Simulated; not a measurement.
# C₃H₃NO: one molecule under many settings, part 2 of 2

Gaussian basis; the settings change from run to run.

### Step 7. PBE0-DH/STO-3G

Set apart from the defaults: unrestricted orbitals, atoms shaken by 0.08 Å, high accuracy.

Contents of in.yaml:

```yaml
crystal:
  periodic: [false, false, false]
  atoms:
    - {symbol: C, position_ang: [-0.475475, -0.840187, 0.756726]}
    - {symbol: N, position_ang: [0.427066, -0.051247, 0.229758]}
    - {symbol: C, position_ang: [0.333574, 0.558227, -0.631329]}
    - {symbol: C, position_ang: [0.983774, 1.651180, -1.182760]}
    - {symbol: O, position_ang: [1.111778, 2.346072, -2.133269]}
    - {symbol: H, position_ang: [-0.805544, -0.798662, 1.798132]}
    - {symbol: H, position_ang: [-0.070505, -1.994971, 0.870947]}
    - {symbol: H, position_ang: [-1.380518, -0.920754, 0.170081]}
basis:
  gaussian: {orbitals: STO-3G}
magnetization: {spin_polarized: true, initial_magnetization: 0}
hamiltonian: {xc: {name: PBE0-DH}}
accuracy: high
output: {forces: true}
```

Started as:

```bash
$ dft run in.yaml --threads 2 --pin off --events-out ev --progress --plain --max-ram 4352MiB
```

The log of the run, shortened:

```text
Functional definition: PBE0-DH
  name "PBE0-DH"
  cite "Brémond & Adamo, J. Chem. Phys. 135, 024106 (2011) doi:10.1063/1.3604569"
  cite "Perdew, Burke & Ernzerhof, Phys. Rev. Lett. 77, 3865 (1996) doi:10.1103/PhysRevLett.77.3865"
[...]
537 factors; integrals over basis functions are off by at most 4.0e-8 eV
[...]
mean field -6591.95710799 eV, -242.2499555297 hartree, gradient 2.5e-8 eV, S^2 0.168818; 5 other end points of the search recorded, 0 dependent functions left out
5 core orbitals not correlated: weight in the atoms' cores, before any rotation towards them, 1.000 or more for the frozen orbitals, at most 0.000 for the correlated occupied ones
reference -6591.95710894 eV, -242.2499555644 hartree; 13, 13 occupied and 10, 10 virtual orbitals, 537 factors
second order -10.83836166 eV of doubles, -0.00000000 eV of singles
[...]
Total energy: -6593.31190414 eV, -242.2997433699 hartree
Atom 0 at    -0.475475    -0.840187     0.756726 Å, force    -4.475993   -12.025468     4.157273 eV/Å
Atom 1 at     0.427066    -0.051247     0.229758 Å, force     6.983157   -13.565787    25.199166 eV/Å
Atom 2 at     0.333574     0.558227    -0.631329 Å, force    -2.785977    19.469389   -26.998972 eV/Å
Atom 3 at     0.983774     1.651180    -1.182760 Å, force     1.884463    -1.283689     1.760891 eV/Å
Atom 4 at     1.111778     2.346072    -2.133269 Å, force    -0.421759     2.276723    -2.980829 eV/Å
Atom 5 at    -0.805544    -0.798662     1.798132 Å, force     0.496581     1.798398     0.485213 eV/Å
Atom 6 at    -0.070505    -1.994971     0.870947 Å, force    -0.884037     3.381123    -1.077824 eV/Å
Atom 7 at    -1.380518    -0.920754     0.170081 Å, force    -0.796435    -0.050689    -0.544917 eV/Å
Dipole moment:    -0.255565    -0.307219     0.209047 e Å
```

Run time: 11 s. Hardware: 2 threads of Arm Neoverse V1, shared host.

Largest force 33.403 eV/Å, dipole 2.17 D, ⟨S²⟩ 0.169. The spin excess of 0.17 shows a contaminated determinant.

### Step 8. PBE0-DH/x2c-TZVPPall

This run has density fitting with cc-pVTZ-jkfit, the search for lower states set to full.

Contents of in.yaml:

```yaml
crystal:
  periodic: [false, false, false]
  atoms:
    - {symbol: C, position_ang: [-0.498550, -0.968538, 0.822109]}
    - {symbol: N, position_ang: [0.537959, -0.074069, 0.368528]}
    - {symbol: C, position_ang: [0.292402, 0.656116, -0.619028]}
    - {symbol: C, position_ang: [0.920715, 1.590305, -1.349708]}
    - {symbol: O, position_ang: [1.060493, 2.380047, -2.188725]}
    - {symbol: H, position_ang: [-0.702522, -0.741021, 1.872437]}
    - {symbol: H, position_ang: [-0.097123, -1.985876, 0.801003]}
    - {symbol: H, position_ang: [-1.421175, -0.914165, 0.237586]}
basis:
  gaussian: {orbitals: x2c-TZVPPall, fitting: {mean_field: cc-pVTZ-jkfit}}
hamiltonian: {xc: {name: PBE0-DH}}
scf: {lower_state_search: full}
output: {forces: true}
```

Launched as before.

The log of the run, shortened:

```text
Functional definition: PBE0-DH
  name "PBE0-DH"
  cite "Brémond & Adamo, J. Chem. Phys. 135, 024106 (2011) doi:10.1063/1.3604569"
  cite "Perdew, Burke & Ernzerhof, Phys. Rev. Lett. 77, 3865 (1996) doi:10.1103/PhysRevLett.77.3865"
[...]
485 factors; integrals over basis functions are off by at most 7.0e-1 eV
[...]
mean field -6688.18709550 eV, -245.7863423437 hartree, gradient 7.0e-6 eV, S^2 0.000000; 0 other end points of the search recorded, 0 dependent functions left out
5 core orbitals not correlated: weight in the atoms' cores, before any rotation towards them, 1.000 or more for the frozen orbitals, at most 0.000 for the correlated occupied ones
reference -6688.18711264 eV, -245.7863429733 hartree; 13, 13 occupied and 179, 179 virtual orbitals, 485 factors
second order -30.60972618 eV of doubles, -0.00000000 eV of singles
[...]
Total energy: -6692.01332841 eV, -245.9269538095 hartree
Relativity: scalar
Atom 0 at    -0.498550    -0.968538     0.822109 Å, force    -0.053077    -0.072104     0.053900 eV/Å
Atom 1 at     0.537959    -0.074069     0.368528 Å, force    -0.048830     0.089792    -0.132216 eV/Å
Atom 2 at     0.292402     0.656116    -0.619028 Å, force     0.007558    -0.116972     0.140142 eV/Å
Atom 3 at     0.920715     1.590305    -1.349708 Å, force     0.020885     0.219580    -0.243365 eV/Å
Atom 4 at     1.060493     2.380047    -2.188725 Å, force    -0.041008    -0.267532     0.287836 eV/Å
Atom 5 at    -0.702522    -0.741021     1.872437 Å, force     0.026929    -0.017787    -0.169572 eV/Å
Atom 6 at    -0.097123    -1.985876     0.801003 Å, force    -0.059951     0.161162    -0.015603 eV/Å
Atom 7 at    -1.421175    -0.914165     0.237586 Å, force     0.147493     0.003860     0.078878 eV/Å
Dipole moment:    -0.204866    -0.290799     0.222158 e Å
```

Wall time 9 s (2 threads of Arm Neoverse V1, shared host); peak memory 0.38 GiB.

Largest force 0.395 eV/Å, dipole 2.01 D.

### Step 9. RPA/cc-pVTZ-DK

Options: finite nuclei.

in.yaml: that of step 8 with these lines changed.

```diff
@@ -12,5 +12,4 @@
 basis:
-  gaussian: {orbitals: x2c-TZVPPall, fitting: {mean_field: cc-pVTZ-jkfit}}
-hamiltonian: {xc: {name: PBE0-DH}}
-scf: {lower_state_search: full}
-output: {forces: true}
+  gaussian: {orbitals: cc-pVTZ-DK, nuclear_model: gaussian}
+hamiltonian: {xc: {name: HF}}
+correlation: {method: rpa}
```

Launched as before.

The log of the run:

```text
Functional definition: HF
  name "HF"
  cite "Fock, Z. Phys. 61, 126 (1930) doi:10.1007/BF01340294"
  parent pbe
  exchange = exact_x
  correlation = 0
1130 factors; integrals over basis functions are off by at most 1.1e-3 eV
mean field evaluation 1: about -6656.8975 eV, gradient 3.5e1 eV
mean field evaluation 2: about -6657.2273 eV, gradient 3.5e1 eV
mean field evaluation 4: about -6660.1302 eV, gradient 5.3e0 eV
mean field evaluation 8: about -6660.2285 eV, gradient 2.2e-1 eV
mean field -6660.22881678 eV, -244.7588945513 hartree, gradient 2.5e-6 eV, S^2 0.000000; 0 other end points of the search recorded, 0 dependent functions left out; unrestricted orbitals would lower it
mean field evaluation 16: about -6660.1715 eV, gradient 3.2e0 eV
5 core orbitals not correlated: weight in the atoms' cores, before any rotation towards them, 1.000 or more for the frozen orbitals, at most 0.000 for the correlated occupied ones
reference -6660.22881678 eV, -244.7588945513 hartree; 13, 13 occupied and 174, 174 virtual orbitals, 1130 factors
Total energy: -6687.97375339 eV, -245.7785021657 hartree
Relativity: scalar
```

Wall time 3.8 s (2 threads of Arm Neoverse V1, shared host); peak memory 0.33 GiB.

### Step 10. CCSD(T)/6-31G*

Set apart from the defaults: multiplicity 3, density fitting with cc-pVTZ-jkfit, a grid of angular degree 47, the search for lower states set to light.

in.yaml: that of step 9 with these lines changed.

```diff
@@ -12,4 +12,6 @@
 basis:
-  gaussian: {orbitals: cc-pVTZ-DK, nuclear_model: gaussian}
+  gaussian: {orbitals: "6-31G*", fitting: {mean_field: cc-pVTZ-jkfit}, final_grid: {core_spheres: 20, valence_spheres: 16, degree: 47}}
+magnetization: {spin_polarized: true, initial_magnetization: 2}
 hamiltonian: {xc: {name: HF}}
-correlation: {method: rpa}
+correlation: {method: ccsd_t}
+scf: {lower_state_search: light}
```

The command is unchanged.

The log of the run, shortened:

```text
Functional definition: HF
  name "HF"
  cite "Fock, Z. Phys. 61, 126 (1930) doi:10.1007/BF01340294"
  parent pbe
[...]
485 factors; integrals over basis functions are off by at most 1.6e-1 eV
[...]
mean field -6654.09962020 eV, -244.5336507318 hartree, gradient 2.4e-6 eV, S^2 2.101009; 3 other end points of the search recorded, 0 dependent functions left out
determinant -6654.09962020 eV, -244.5336507318 hartree, with singles and doubles -6673.51108921 eV, -245.2470090600 hartree
determinant -6652.17069155 eV, -244.4627639113 hartree, with singles and doubles -6671.20931285 eV, -245.1624203391 hartree
5 core orbitals not correlated: weight in the atoms' cores, before any rotation towards them, 1.000 or more for the frozen orbitals, at most 0.000 for the correlated occupied ones
reference -6654.09962020 eV, -244.5336507318 hartree; 14, 12 occupied and 62, 64 virtual orbitals, 485 factors
second order -18.50939068 eV of doubles, -0.00000000 eV of singles
cycle   1  -19.41256622 eV  change   -1.1e-3 eV  update   3.6e-3
[...]
cycle   9  -19.41552856 eV  change    1.3e-5 eV  update   5.6e-6
perturbative correction -0.79875371 eV, -0.0293536575 hartree
Total energy: -6674.31390247 eV, -245.2765119034 hartree
```

Run time: 17 s. Hardware: 2 threads of Arm Neoverse V1, shared host; peak memory 0.48 GiB.

⟨S²⟩ 2.101, T1 0.028. The spin excess of 0.10 shows a contaminated determinant.

### Step 11. All runs side by side

| level | charge | multiplicity | geometry | functions | energy (eV) | time |
| --- | --- | --- | --- | --- | --- | --- |
| wB97X-V/STO-3G | 0 | 1 | relaxed | 28 | -6604.938 | 2.2 s |
| PBE/def2-SVP | 0 | 3 | relaxed | 85 | -6680.743 | 2.9 s |
| BHLYP/6-31G* | 0 | 3 | shaken | 81 | -6682.877 | 5.5 s |
| B97/def2-SVP | 1 | 2 | shaken | 85 | -6677.184 | 3.8 s |
| BHLYP/def2-TZVPD | 0 | 1 | relaxed | 215 | -6692.612 | 23 s |
| PBE0-DH/STO-3G | 0 | 1 | shaken | 28 | -6593.312 | 11 s |
| PBE0-DH/x2c-TZVPPall | 0 | 1 | relaxed | 197 | -6692.013 | 9 s |
| RPA/cc-pVTZ-DK | 0 | 1 | relaxed | 192 | -6687.974 | 3.8 s |
| CCSD(T)/6-31G* | 0 | 3 | relaxed | 81 | -6674.314 | 17 s |

### Step 12. Outcome

What follows sums up all 2 parts.

| quantity | value |
| --- | --- |
| runs | 9 |
| quickest | wB97X-V/STO-3G, 2.2 s |
| slowest | BHLYP/def2-TZVPD, 23 s |
| spread of total energies, same state and geometry | 87.7 eV |
| dipole, same state and geometry | 1.27 to 2.07 D |

In words: BHLYP/def2-TZVPD took 10 times as long as wB97X-V/STO-3G. The jobs differ in tasks and options as well as level. Total energies at one charge and spin differ by 88 eV between levels, so only differences within one level mean anything. At the PBE0-D4/def2-TZVP geometry and in the same state, runs without warnings or point charges leave forces up to 7.05 eV/Å (wB97X-V/STO-3G), against 33.4 eV/Å where the atoms were moved. At that geometry and state the dipole changes by 63 % between the lowest and highest value.
